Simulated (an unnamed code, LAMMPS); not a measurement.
## Ladder of methods for the bulk modulus of bcc W

Reference value: 312 GPa (measured, zero-point energy and finite temperature contributions removed, our sources range from 300 to 328; as tabulated in doi:10.1021/acs.jctc.3c00612).

```tsv
level (code)	value (GPa)	cell (Å³/atom)	error (%)
MEAM WL.meam (LAMMPS)	314	15.84	+0.6
LDA (unnamed code)	335	15.41	+7.4
PBE (unnamed code)	303	16.13	-2.9
PBEsol-D3(BJ) (unnamed code)	339	15.32	+8.7
r²SCAN-D4 (unnamed code)	324	15.82	+3.8
B3LYP (VWN-RPA form) (unnamed code)	308	16.32	-1.3
Hartree–Fock (unnamed code)	336	16.42	+7.7
```

Once the reference is moved by up to 4.9 % (a margin picked here for doubts on the reference and the settings) and values within 1.7 % count as equal, the nearest can be MEAM WL.meam (+0.6 %), B3LYP (VWN-RPA form) (-1.3 %), PBE (-2.9 %), r²SCAN-D4 (+3.8 %) or LDA (+7.4 %). Within 15 %: MEAM WL.meam, LDA, PBE, PBEsol-D3(BJ), r²SCAN-D4, B3LYP (VWN-RPA form), Hartree–Fock.

Density-functional levels without +SOC have no spin–orbit coupling. Each level is taken at its own relaxed cell. Cutoffs and k meshes differ between the levels. The unnamed code's density-functional and Hartree–Fock values are scalar-relativistic unless marked +SOC, with PAW data made under PBE.

Empirical potentials (MEAM WL.meam) are fitted to chosen data: where that held the value shown, agreement is built in, and what lay outside the fit can be far off.

Differences are worked out from the printed values.

The unnamed code is a first-principles code.
